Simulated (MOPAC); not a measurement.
A run for MOPAC: PM6 on H2S (SMILES S).

```
PM6 1SCF PRECISE CHARGE=0 THREADS=1
H2S

S      0.14783482 1     0.12317471 1    -0.19878010 1
H      0.90338942 1     0.48977931 1     0.84802223 1
H     -0.29284410 1    -0.97515933 1     0.43460213 1
```

Program output:

```
*******************************************************************************
 **                                                                           **
 **                              MOPAC v23.2.5                                **
 **                                                                           **
 *******************************************************************************
 ** MOPAC's Digital Object Identifier: https://doi.org/10.5281/zenodo.6511958 **
 **                                                                           **
 ** Please cite the open-source release paper for use of this MOPAC version:  **
 ** J. E. Moussa and J. J. P. Stewart (2026)                                  **
 ** MOPAC: An open-source semiempirical molecular orbital program             **
 ** J. Open Source Softw., 11(119), 8025, https://doi.org/10.21105/joss.08025 **
 *******************************************************************************

                              PM6 CALCULATION RESULTS

 *******************************************************************************
 *  PM6        - The PM6 Hamiltonian to be used
 *
 *
 *
 *                 CHARGE ON SYSTEM = 0
 *
 *
 *
 *  PRECISE    - TIGHTER CRITERIA TO BE USED
 *  1SCF       - DO 1 SCF AND THEN STOP
 *  THREADS=1  - MULTI-THREADING NOT USED
 *  T=         - A TIME OF 172800.0 SECONDS REQUESTED
 *  DUMP=N     - RESTART FILE WRITTEN EVERY 7200.0 SECONDS REQUESTED
 *******************************************************************************
PM6 1SCF PRECISE CHARGE=0 THREADS=1
 H2S

   ATOM   CHEMICAL          X               Y               Z
  NUMBER   SYMBOL      (ANGSTROMS)     (ANGSTROMS)     (ANGSTROMS)

     1       S          0.14783482  *   0.12317471  *  -0.19878010  *
     2       H          0.90338942  *   0.48977931  *   0.84802223  *
     3       H         -0.29284410  *  -0.97515933  *   0.43460213  *



          CARTESIAN COORDINATES

    NO.       ATOM           X           Y           Z

     1         S          0.1478      0.1232     -0.1988
     2         H          0.9034      0.4898      0.8480
     3         H         -0.2928     -0.9752      0.4346

 General Reference for PM6:
 "Optimization of Parameters for Semiempirical Methods V: Modification of NDDO Approximations
 and Application to 70 Elements", J. J. P. Stewart, J. Mol. Mod., 13, 1173-1213 (2007)
 URL: https://link.springer.com/article/10.1007/s00894-007-0233-4

           Empirical Formula: H2 S  =     3 atoms



      MOLECULAR POINT GROUP   :   C2v


      RHF CALCULATION, NO. OF DOUBLY OCCUPIED LEVELS = 4


 -------------------------------------------------------------------------------
 PM6 1SCF PRECISE CHARGE=0 THREADS=1
 H2S



     1SCF WAS SPECIFIED, SO BFGS WAS NOT USED
     SCF FIELD WAS ACHIEVED


                              PM6 CALCULATION
                                                       MOPAC v23.2.5 Linux




          FINAL HEAT OF FORMATION =         -1.54634 KCAL/MOL =      -6.46989 KJ/MOL


          COSMO AREA              =         61.19 SQUARE ANGSTROMS
          COSMO VOLUME            =         44.38 CUBIC ANGSTROMS

          IONIZATION POTENTIAL    =          9.442772 EV
          HOMO LUMO ENERGIES (EV) =         -9.443  0.435
          NO. OF FILLED LEVELS    =          4
          MOLECULAR WEIGHT        =         34.0758         POINT GROUP:  C2v

          MOLECULAR DIMENSIONS (Angstroms)

            Atom       Atom       Distance
            H     3    H     2     1.93596
            S     1    H     2     0.92973
            S     1    H     3     0.00000


          SCF CALCULATIONS        =          1





   ATOM   CHEMICAL          X               Y               Z
  NUMBER   SYMBOL      (ANGSTROMS)     (ANGSTROMS)     (ANGSTROMS)

     1       S          0.14783482  *   0.12317471  *  -0.19878010  *
     2       H          0.90338942  *   0.48977931  *   0.84802223  *
     3       H         -0.29284410  *  -0.97515933  *   0.43460213  *

                             CARTESIAN COORDINATES

   1    S        0.147834820     0.123174710    -0.198780100
   2    H        0.903389420     0.489779310     0.848022230
   3    H       -0.292844100    -0.975159330     0.434602130


           Empirical Formula: H2 S  =     3 atoms



      MOLECULAR POINT GROUP   :   C2v


                  EIGENVALUES
 -30.26879 -14.52514 -11.81058  -9.44277   0.43484   1.23752   2.06586   2.17655
   2.19563   3.05747   3.81050


              NET ATOMIC CHARGES AND DIPOLE CONTRIBUTIONS

  ATOM NO.   TYPE          CHARGE      No. of ELECS.   s-Pop       p-Pop       d-Pop
    1          S          -0.362242        6.3622     1.91894     4.30005     0.14325
    2          H           0.181099        0.8189     0.81890
    3          H           0.181143        0.8189     0.81886
 DIPOLE           X         Y         Z       TOTAL
 POINT-CHG.     0.274    -0.637     1.462     1.618
 HYBRID        -0.039     0.091    -0.209     0.231
 SUM            0.235    -0.546     1.253     1.386


          ATOMIC ORBITAL ELECTRON POPULATIONS

     Atom    s        px        py        pz      x^2-y^2     xz        z^2       yz        xy
    1  S   1.91894   1.61849   1.34527   1.33628   0.01930   0.04669   0.01676   0.04203   0.01847
    2  H   0.81890
    3  H   0.81886

 **********************
 *                    *
 * JOB ENDED NORMALLY *
 *                    *
 **********************




 == MOPAC DONE ==
```

The run finished.

Cost: around 0.010 core-seconds (rough).
